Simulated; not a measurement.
# Al₂H₂ (triplet): correlated methods under varied settings at scale of all distances = 1.503

What do other methods and options give for Al₂H₂ (triplet) at this geometry, and how long do they take?

Program: an electronic-structure code, Gaussian basis. Level of theory: the settings change from run to run. These are calculated values, not measurements.

17 further runs of the same task are left out: 12 that didn't finish, 5 set aside as unsound or not needed.

### Step 1. The system

The geometry derives from a PBE0/def2-TZVP stationary point (not a proven minimum). All distances are scaled together.

4 atoms, charge 0, spin multiplicity 3.

Atoms are counted from 1 here; the program's logs count them from 0.

No contacts short enough for the rule that draws bonds.

### Step 2. MP2 on ROHF/6-31G

Input file in.yaml:

```yaml
crystal:
  periodic: [false, false, false]
  atoms:
    - {symbol: Al, position_ang: [0.000000, 0.000000, -1.805039]}
    - {symbol: Al, position_ang: [0.000000, 0.000000, 2.020246]}
    - {symbol: H, position_ang: [0.000000, 2.131855, -2.880436]}
    - {symbol: H, position_ang: [0.000000, -2.131855, -2.880436]}
basis:
  gaussian: {orbitals: 6-31G}
magnetization: {spin_polarized: false, initial_magnetization: 2}
hamiltonian: {pseudopotentials: {relativity: scalar}}
correlation: {method: mp2, electrons: all}
scf: {lower_state_search: off}
output: {forces: true}
```

The run is started by

```bash
dft run in.yaml --threads 1 --pin off --events-out ev --progress --plain --max-ram 2393MiB
```

Log:

```text
Functional definition: HF
  name "HF"
  cite "Fock, Z. Phys. 61, 126 (1930) doi:10.1007/BF01340294"
  parent pbe
  exchange = exact_x
  correlation = 0
these checks for a lower state are left out or cut short: starts, cluster_reference, orbital_swaps, neighbouring_geometries, increment
340 factors; integrals over basis functions are off by at most 1.7e-4 eV
mean field evaluation 1: about -13210.2297 eV, gradient 6.5e0 eV
mean field evaluation 2: about -13210.2305 eV, gradient 6.5e0 eV
mean field evaluation 4: about -13211.4666 eV, gradient 1.6e0 eV
mean field evaluation 8: about -13211.6103 eV, gradient 1.6e-2 eV
mean field -13211.61027919 eV, -485.5177226090 hartree, gradient 1.9e-6 eV, S^2 2.000000; 0 other end points of the search recorded, 0 dependent functions left out
reference -13211.61027919 eV, -485.5177226090 hartree; 15, 13 occupied and 15, 17 virtual orbitals, 340 factors
second order -1.98870790 eV of doubles, -0.12852535 eV of singles
the calculation of the forces begins
mean field evaluation 16: about -13211.6103 eV, gradient 1.9e-6 eV
Total energy: -13213.72751243 eV, -485.5955294957 hartree
Relativity: scalar
Atom 0 at     0.000000     0.000000    -1.805039 Å, force     0.000000    -0.000000    -1.353540 eV/Å
Atom 1 at     0.000000     0.000000     2.020246 Å, force    -0.000000    -0.000000    -0.127190 eV/Å
Atom 2 at     0.000000     2.131855    -2.880436 Å, force    -0.000000    -1.479805     0.740365 eV/Å
Atom 3 at     0.000000    -2.131855    -2.880436 Å, force     0.000000     1.479805     0.740365 eV/Å
Dipole moment:    -0.000000     0.000000     0.370089 e Å
Checks for a lower state left out: starts, cluster_reference, orbital_swaps, neighbouring_geometries, increment
```

It took 0.45 s on 1 thread of Arm Neoverse V1, shared host.

### Step 3. MP2 on ROHF/6-31G*

in.yaml: that of step 2 with these lines changed.

```diff
@@ -8,7 +8,5 @@
 basis:
-  gaussian: {orbitals: 6-31G}
+  gaussian: {orbitals: "6-31G*"}
 magnetization: {spin_polarized: false, initial_magnetization: 2}
-hamiltonian: {pseudopotentials: {relativity: scalar}}
-correlation: {method: mp2, electrons: all}
-scf: {lower_state_search: off}
+correlation: {method: mp2, electrons: valence}
 output: {forces: true}
```

The command is unchanged.

Log, cut to the lines that bear on the results:

```text
Functional definition: HF
  name "HF"
  cite "Fock, Z. Phys. 61, 126 (1930) doi:10.1007/BF01340294"
  parent pbe
[...]
394 factors; integrals over basis functions are off by at most 3.8e-4 eV
[...]
mean field -13190.36899154 eV, -484.7371196859 hartree, gradient 2.0e-11 eV, S^2 2.000000; 18 other end points of the search recorded, 0 dependent functions left out
[...]
10 core orbitals not correlated: weight in the atoms' cores, before any rotation towards them, 1.000 or more for the frozen orbitals, at most 0.000 for the correlated occupied ones
reference -13190.36899154 eV, -484.7371196859 hartree; 5, 3 occupied and 27, 29 virtual orbitals, 394 factors
second order -2.20560535 eV of doubles, -0.11497792 eV of singles
[...]
WARN: the results are in doubt because the forces break the atoms' symmetry
Total energy: -13192.68957481 eV, -484.8223995481 hartree
Atom 0 at     0.000000     0.000000    -1.805039 Å, force    -0.000000    -1.367123    -1.133942 eV/Å
Atom 1 at     0.000000     0.000000     2.020246 Å, force     0.000000     0.013101    -0.164488 eV/Å
Atom 2 at     0.000000     2.131855    -2.880436 Å, force     0.000000    -0.696699     0.319456 eV/Å
Atom 3 at     0.000000    -2.131855    -2.880436 Å, force     0.000000     2.050720     0.978973 eV/Å
Dipole moment:     0.000000     0.308254     0.280220 e Å
In doubt: the forces break the atoms' symmetry
```

Wall time 3.5 s (1 thread of Arm Neoverse V1, shared host).

Mind the lines of doubt at the end of the log.

### Step 4. CCSDT(Q)/B on UHF/6-31G

in.yaml: that of step 3 with these lines changed.

```diff
@@ -8,5 +8,4 @@
 basis:
-  gaussian: {orbitals: "6-31G*"}
-magnetization: {spin_polarized: false, initial_magnetization: 2}
-correlation: {method: mp2, electrons: valence}
-output: {forces: true}
+  gaussian: {orbitals: 6-31G}
+magnetization: {spin_polarized: true, initial_magnetization: 2}
+correlation: {method: ccsdt_q_b, electrons: outside_noble_gas}
```

The command is unchanged.

Log, cut to the lines that bear on the results:

```text
Functional definition: HF
  name "HF"
  cite "Fock, Z. Phys. 61, 126 (1930) doi:10.1007/BF01340294"
  parent pbe
[...]
594 factors; integrals over basis functions are off by at most 1.1e-7 eV
[...]
mean field -13190.72690726 eV, -484.7502728461 hartree, gradient 2.1e-6 eV, S^2 2.343015; 32 other end points of the search recorded, 0 dependent functions left out
determinant -13190.72690726 eV, -484.7502728461 hartree, with singles and doubles -13193.23534200 eV, -484.8424561224 hartree
determinant -13190.66975975 eV, -484.7481727135 hartree, with singles and doubles -13193.15853355 eV, -484.8396334638 hartree
determinant -13190.55173668 eV, -484.7438354458 hartree, with singles and doubles -13193.03184905 eV, -484.8349778946 hartree
determinant -13189.63092593 eV, -484.7099962751 hartree, with singles and doubles -13191.59536072 eV, -484.7821879220 hartree
[...]
determinant -13190.72690726 eV, -484.7502728461 hartree, with singles and doubles -13193.24789238 eV, -484.8429173403 hartree
determinant -13190.66975975 eV, -484.7481727135 hartree, with singles and doubles -13193.17342760 eV, -484.8401808102 hartree
determinant -13190.55173668 eV, -484.7438354458 hartree, with singles and doubles -13193.03781454 eV, -484.8351971221 hartree
10 core orbitals not correlated: weight in the atoms' cores, before any rotation towards them, 1.000 or more for the frozen orbitals, at most 0.000 for the correlated occupied ones
reference -13190.72690726 eV, -484.7502728461 hartree; 5, 3 occupied and 15, 17 virtual orbitals, 594 factors
second order -1.27463853 eV of doubles, -0.00000000 eV of singles
cycle   1  -1.78137664 eV  change   -5.1e-1 eV  update   1.0e-1
[...]
cycle  29  -2.62633597 eV  change   -3.7e-7 eV  update   4.1e-7
perturbative correction -0.00471334 eV, -0.0001732119 hartree
Total energy: -13193.35795657 eV, -484.8469621248 hartree
```

It took 8.5 s on 1 thread of Arm Neoverse V1, shared host.

From the report: ⟨S²⟩ of the determinant 2.343 (pure triplet: 2.00); correlation -2.6310 eV; T1 0.075; largest double amplitude 0.10.

### Step 5. CASSCF(2,4)/6-31G

in.yaml: that of step 4 with these lines changed.

```diff
@@ -9,3 +9,5 @@
   gaussian: {orbitals: 6-31G}
-magnetization: {spin_polarized: true, initial_magnetization: 2}
-correlation: {method: ccsdt_q_b, electrons: outside_noble_gas}
+magnetization: {spin_polarized: false, initial_magnetization: 2}
+correlation: {active_space: {window: {electrons: 2, orbitals: 4}, states: [{multiplicity: 3, weights: [0.5, 1]}]}}
+scf: {lower_state_search: light}
+output: {forces: true}
```

Same command.

Log, cut to the lines that bear on the results:

```text
Functional definition: HF
  name "HF"
  cite "Fock, Z. Phys. 61, 126 (1930) doi:10.1007/BF01340294"
  parent pbe
[...]
594 factors; integrals over basis functions are off by at most 1.1e-7 eV
[...]
mean field -13190.21563864 eV, -484.7314840706 hartree, gradient 2.4e-10 eV, S^2 2.000000; 18 other end points of the search recorded, 0 dependent functions left out
reference -13190.21563864 eV, -484.7314840706 hartree; 15, 13 occupied and 15, 17 virtual orbitals, 594 factors
state -13190.21153780 eV, -484.7313333676 hartree
state -13190.21035448 eV, -484.7312898814 hartree
an earlier search ended where averaged states of different weights were degenerate, so these states were given the mean of their weights and the orbitals were optimised with it; in the result, neighbours among these states lie up to 1.2e-3 eV apart
[...]
WARN: the results are in doubt because the forces break the atoms' symmetry
Total energy: -13190.21094614 eV, -484.7313116245 hartree
Atom 0 at     0.000000     0.000000    -1.805039 Å, force    -0.000041     2.116917    -0.882697 eV/Å
Atom 1 at     0.000000     0.000000     2.020246 Å, force     0.000009    -0.008229     0.021846 eV/Å
Atom 2 at     0.000000     2.131855    -2.880436 Å, force     0.000017    -2.047914     0.954901 eV/Å
Atom 3 at     0.000000    -2.131855    -2.880436 Å, force     0.000015    -0.060775    -0.094049 eV/Å
Dipole moment:     0.000021    -0.482777     0.290077 e Å
In doubt: the forces break the atoms' symmetry
```

Run time: 6 s. Hardware: 1 thread of Arm Neoverse V1, shared host.

From the report: 16 determinants; active occupations (of the averaged states) 1.00, 0.50, 0.50, 0.00. The program marks this result as in doubt; its last lines say why.

### Step 6. NEVPT4(SD)(4,7)/6-31G

in.yaml: that of step 5 with these lines changed.

```diff
@@ -10,4 +10,2 @@
 magnetization: {spin_polarized: false, initial_magnetization: 2}
-correlation: {active_space: {window: {electrons: 2, orbitals: 4}, states: [{multiplicity: 3, weights: [0.5, 1]}]}}
-scf: {lower_state_search: light}
-output: {forces: true}
+correlation: {method: fic_nevpt4_sd, electrons: outside_noble_gas, active_space: {window: {electrons: 4, orbitals: 7}}}
```

Launched as before.

Log, cut to the lines that bear on the results:

```text
Functional definition: HF
  name "HF"
  cite "Fock, Z. Phys. 61, 126 (1930) doi:10.1007/BF01340294"
  parent pbe
[...]
340 factors; integrals over basis functions are off by at most 1.7e-4 eV
[...]
mean field -13190.21558553 eV, -484.7314821188 hartree, gradient 1.2e-6 eV, S^2 2.000000; 18 other end points of the search recorded, 0 dependent functions left out
reference -13190.03022188 eV, -484.7246701305 hartree; 15, 13 occupied and 15, 17 virtual orbitals, 340 factors
state -13191.42254338 eV, -484.7758370018 hartree
state -13191.42254338 eV, -484.7758370018 hartree; corrected -13193.16383943 eV, -484.8398284514 hartree
state -13191.41614122 eV, -484.7756017268 hartree
state -13191.41614122 eV, -484.7756017268 hartree; corrected -13193.16852819 eV, -484.8400007602 hartree
state -13191.41614122 eV, -484.7756017268 hartree; corrected -13193.16852819 eV, -484.8400007602 hartree
the orbitals are reached from a further start. From the first start the search ends at -13191.42253683 eV, -484.7758367613 hartree
WARN: the results are in doubt because another end's mean lies 0.006 eV lower, and its corrected mean 0.005 eV higher
Total energy: -13193.16852819 eV, -484.8400007602 hartree
In doubt: another end's mean lies 0.006 eV lower, and its corrected mean 0.005 eV higher
```

It took 4.6 s on 1 thread of Arm Neoverse V1, shared host.

From the report: 108 determinants; active occupations 1.81, 1.01, 0.99, 0.10, 0.08, 0.01, 0.01. Mind the lines of doubt at the end of the log.

[end of part 1 of 2]
